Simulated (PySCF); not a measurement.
PySCF input (M06-2X/def2-TZVPD):

```python
from pyscf import gto, scf, dft

mol = gto.M(
    atom='''
    N    -0.00181269    0.00359022    1.22722463
    C     0.00162323    1.08102868    0.39732440
    C    -0.00280630   -1.07868549    0.40363605
    C     0.00285416    0.70543113   -0.95100856
    C    -0.00005088   -0.71098333   -0.94686916
    H     0.00308933    2.08907821    0.79989107
    H    -0.00547032   -2.08436240    0.81208774
    H     0.00547332    1.35944646   -1.81451217
    H    -0.00012480   -1.37003976   -1.80653539
    ''',
    basis='def2-tzvpd',
    charge=-1,
    spin=0,
    verbose=4,
)

mf = dft.RKS(mol, xc='m062x').density_fit(auxbasis='def2-universal-jkfit')
mf.grids.level = 4
mf.conv_tol = 1e-9
mf.max_cycle = 100
mf.max_memory = 1500
mf.kernel()
if not mf.converged:
    mf = mf.newton()
    mf.kernel(mf.make_rdm1())
mf.analyze()
```

Output:

```
PySCF version 2.14.0

[INPUT] verbose = 4
[INPUT] num. atoms = 9
[INPUT] num. electrons = 36
[INPUT] charge = -1
[INPUT] spin (= nelec alpha-beta = 2S) = 0
[INPUT] symmetry False subgroup None
[INPUT] Mole.unit = angstrom
[INPUT] Symbol           X                Y                Z      unit          X                Y                Z       unit  Magmom
[INPUT]  1 N     -0.001812690000   0.003590220000   1.227224630000 AA   -0.003425487649   0.006784532527   2.319118444021 Bohr   0.0
[INPUT]  2 C      0.001623230000   1.081028680000   0.397324400000 AA    0.003067460137   2.042848138000   0.750834298607 Bohr   0.0
[INPUT]  3 C     -0.002806300000  -1.078685490000   0.403636050000 AA   -0.005303138423  -2.038420150642   0.762761588501 Bohr   0.0
[INPUT]  4 C      0.002854160000   0.705431130000  -0.951008560000 AA    0.005393580716   1.333071635442  -1.797145720517 Bohr   0.0
[INPUT]  5 C     -0.000050880000  -0.710983330000  -0.946869160000 AA   -0.000096149265  -1.343563772831  -1.789323388197 Bohr   0.0
[INPUT]  6 H      0.003089330000   2.089078210000   0.799891070000 AA    0.005837987608   3.947785669697   1.511575051785 Bohr   0.0
[INPUT]  7 H     -0.005470320000  -2.084362400000   0.812087740000 AA   -0.010337406614  -3.938874080341   1.534623417717 Bohr   0.0
[INPUT]  8 H      0.005473320000   1.359446460000  -1.814512170000 AA    0.010343075792   2.568981490409  -3.428931050990 Bohr   0.0
[INPUT]  9 H     -0.000124800000  -1.370039760000  -1.806535390000 AA   -0.000235837820  -2.588999926165  -3.413857121434 Bohr   0.0

nuclear repulsion = 151.342180723837
number of shells = 85
number of NR pGTOs = 304
number of NR cGTOs = 221
basis = def2-tzvpd
ecp = {}

******** <class 'pyscf.df.df_jk.DFRKS'> ********
method = DFRKS
initial guess = minao
damping factor = 0
level_shift factor = 0
DIIS = <class 'pyscf.scf.diis.CDIIS'>
diis_start_cycle = 1
diis_space = 8
diis_damp = 0
SCF conv_tol = 1e-09
SCF conv_tol_grad = None
SCF max_cycles = 100
direct_scf = False
XC library pyscf.dft.libxc version 7.1.2
    S. Lehtola, C. Steigemann, M. J. T. Oliveira, and M. A. L. Marques,  SoftwareX 7, 1–5 (2018)
XC functionals = m062x
    Y. Zhao and D. G. Truhlar,  Theor. Chem. Acc. 120, 215 (2008)
    Y. Zhao and D. G. Truhlar,  Theor. Chem. Acc. 120, 215 (2008)
radial grids:
    Treutler-Ahlrichs [JCP 102, 346 (1995); DOI:10.1063/1.469408] (M4) radial grids

becke partition: Becke, JCP 88, 2547 (1988); DOI:10.1063/1.454033
pruning grids: <function nwchem_prune>
grids dens level: 4
symmetrized grids: False
atomic radii adjust function: <function treutler_atomic_radii_adjust>
small_rho_cutoff = 0
Set gradient conv threshold to 3.16228e-05
Initial guess from minao.
tot grids = 205144
******** <class 'pyscf.df.df.DF'> ********
auxbasis = def2-universal-jkfit
init E= -210.510904108594
[...]
cycle= 10 E= -209.575370464846  delta_E= -5.14e-10  |g|= 6.55e-06  |ddm|= 0.000297
  HOMO = -0.0487621124193879  LUMO = 0.161928207811907  gap/eV = 5.73318
Extra cycle  E= -209.575370464868  delta_E= -2.25e-11  |g|= 4.85e-06  |ddm|= 8.28e-05
converged SCF energy = -209.575370464868
**** SCF Summaries ****
Total Energy =                        -209.575370464868456
Nuclear Repulsion Energy =             151.342180723836918
One-electron Energy =                 -589.331330615865681
Two-electron Energy =                  228.413779427160279
Two-electron Coulomb Energy =          258.650996901962458
DFT Exchange-Correlation Energy =      -30.237217474802172
HOMO-LUMO gap [eV] =                     5.733175634491185
**** MO energy ****
MO #1   energy= -14.5086632221906  occ= 2
MO #2   energy= -10.33236788275    occ= 2
MO #3   energy= -10.3323410589921  occ= 2
MO #4   energy= -10.3155473958223  occ= 2
MO #5   energy= -10.3148730149463  occ= 2
MO #6   energy= -0.823195542263356 occ= 2
MO #7   energy= -0.624414495937927 occ= 2
MO #8   energy= -0.579301172133796 occ= 2
MO #9   energy= -0.420281257568938 occ= 2
MO #10  energy= -0.407824830368072 occ= 2
MO #11  energy= -0.371638852702496 occ= 2
MO #12  energy= -0.248913793784427 occ= 2
MO #13  energy= -0.242560664624461 occ= 2
MO #14  energy= -0.235749874289468 occ= 2
MO #15  energy= -0.229265991151694 occ= 2
MO #16  energy= -0.118217572886259 occ= 2
MO #17  energy= -0.0733179038462472 occ= 2
MO #18  energy= -0.0487621124193879 occ= 2
MO #19  energy= 0.161928207811907  occ= 0
MO #20  energy= 0.173270902139817  occ= 0
MO #21  energy= 0.17844468259932   occ= 0
MO #22  energy= 0.195199430039299  occ= 0
MO #23  energy= 0.249195257125497  occ= 0
MO #24  energy= 0.260016120895428  occ= 0
MO #25  energy= 0.283709823796462  occ= 0
MO #26  energy= 0.285382013183803  occ= 0
MO #27  energy= 0.290264082120264  occ= 0
MO #28  energy= 0.293755306838625  occ= 0
MO #29  energy= 0.302067172275074  occ= 0
MO #30  energy= 0.310201091831442  occ= 0
MO #31  energy= 0.335293158205806  occ= 0
MO #32  energy= 0.345461508047511  occ= 0
MO #33  energy= 0.363343224659529  occ= 0
MO #34  energy= 0.370454428821342  occ= 0
MO #35  energy= 0.382404523679189  occ= 0
MO #36  energy= 0.38824747763642   occ= 0
MO #37  energy= 0.392671228428794  occ= 0
MO #38  energy= 0.415006544904639  occ= 0
MO #39  energy= 0.420270828203158  occ= 0
MO #40  energy= 0.426999696361887  occ= 0
MO #41  energy= 0.43267895829776   occ= 0
MO #42  energy= 0.43750052322948   occ= 0
MO #43  energy= 0.441121000761983  occ= 0
MO #44  energy= 0.472601100581887  occ= 0
MO #45  energy= 0.48315021626912   occ= 0
MO #46  energy= 0.485153975997763  occ= 0
MO #47  energy= 0.486793556354633  occ= 0
MO #48  energy= 0.499709817261979  occ= 0
MO #49  energy= 0.501209101710642  occ= 0
MO #50  energy= 0.507571389208528  occ= 0
MO #51  energy= 0.525652940048413  occ= 0
MO #52  energy= 0.527081582019344  occ= 0
MO #53  energy= 0.529094225280961  occ= 0
MO #54  energy= 0.549955347379343  occ= 0
MO #55  energy= 0.572014844967016  occ= 0
MO #56  energy= 0.5757930204974    occ= 0
MO #57  energy= 0.591722288303717  occ= 0
MO #58  energy= 0.594041545237734  occ= 0
MO #59  energy= 0.595700151182504  occ= 0
MO #60  energy= 0.614614210389655  occ= 0
MO #61  energy= 0.62185898982008   occ= 0
MO #62  energy= 0.639826662703933  occ= 0
MO #63  energy= 0.650365735154725  occ= 0
MO #64  energy= 0.655672958414963  occ= 0
MO #65  energy= 0.672208113133     occ= 0
MO #66  energy= 0.680939700209132  occ= 0
MO #67  energy= 0.690550478245188  occ= 0
MO #68  energy= 0.715966901625544  occ= 0
MO #69  energy= 0.731356335113627  occ= 0
MO #70  energy= 0.752703692897527  occ= 0
MO #71  energy= 0.758563753584048  occ= 0
MO #72  energy= 0.760890615294528  occ= 0
MO #73  energy= 0.76585425443528   occ= 0
MO #74  energy= 0.793994445807169  occ= 0
MO #75  energy= 0.809156622639524  occ= 0
MO #76  energy= 0.852341359289867  occ= 0
MO #77  energy= 0.853566142527406  occ= 0
MO #78  energy= 0.863702385436637  occ= 0
MO #79  energy= 0.888395852085184  occ= 0
MO #80  energy= 0.89017281434701   occ= 0
MO #81  energy= 0.891393694505273  occ= 0
MO #82  energy= 0.898280638792129  occ= 0
MO #83  energy= 0.910599585018877  occ= 0
MO #84  energy= 0.928536444226705  occ= 0
MO #85  energy= 0.929086512901991  occ= 0
MO #86  energy= 0.956206475663953  occ= 0
MO #87  energy= 0.958160214762435  occ= 0
MO #88  energy= 0.973435903422865  occ= 0
MO #89  energy= 0.979149970058025  occ= 0
MO #90  energy= 0.991903362210851  occ= 0
MO #91  energy= 1.00294513617737   occ= 0
MO #92  energy= 1.01746771219247   occ= 0
MO #93  energy= 1.06832052794589   occ= 0
MO #94  energy= 1.11306365861567   occ= 0
MO #95  energy= 1.15345237725251   occ= 0
MO #96  energy= 1.17738546090674   occ= 0
MO #97  energy= 1.20055515759589   occ= 0
MO #98  energy= 1.22103746452905   occ= 0
MO #99  energy= 1.24641908704022   occ= 0
MO #100 energy= 1.25145967110755   occ= 0
MO #101 energy= 1.26618297817581   occ= 0
MO #102 energy= 1.35957140573052   occ= 0
MO #103 energy= 1.38822468241249   occ= 0
MO #104 energy= 1.41509101755829   occ= 0
MO #105 energy= 1.42265715253343   occ= 0
MO #106 energy= 1.47743427203836   occ= 0
MO #107 energy= 1.51233208140949   occ= 0
```
